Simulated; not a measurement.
**Question.** IrO2 (rutile, P4_2/mnm) is relaxed with plane-wave PAW LDA. What lattice parameters of the conventional cell result?

**Answer.** a = 4.432 Å, c = 3.137 Å.

**Question.** Give the free coordinates with the occupied sites.

**Answer.** In one choice of origin and axes:

```
atom  site  symmetry       x       y       z
----  ----  --------  ------  ------  ------
Ir      2a      m.mm  0.0000  0.0000  0.0000
O       4f      m.2m  0.3091  0.3091  0.0000
```

**Question.** Is it a metal or does it have a gap at this level?

**Answer.** No gap at this level.

Measured, for comparison: a (Å) 4.505 [room temperature; as given in Zenji Hiroi, Progress in Solid State Chemistry (2015), arXiv:1503.02262] against 4.432; c (Å) 3.159 [room temperature; as given in Zenji Hiroi, Progress in Solid State Chemistry (2015), arXiv:1503.02262] against 3.137. The calculation is for a static lattice.

Symmetry was held in the LDA relaxation. No spin polarisation was allowed. Spin–orbit coupling is left out wherever it is not named.

Potentials: the earlier of the program's two PAW sets. The files were generated under PBE; for other functionals the program regenerates the frozen cores, and for LDA and PBEsol the local potential too.
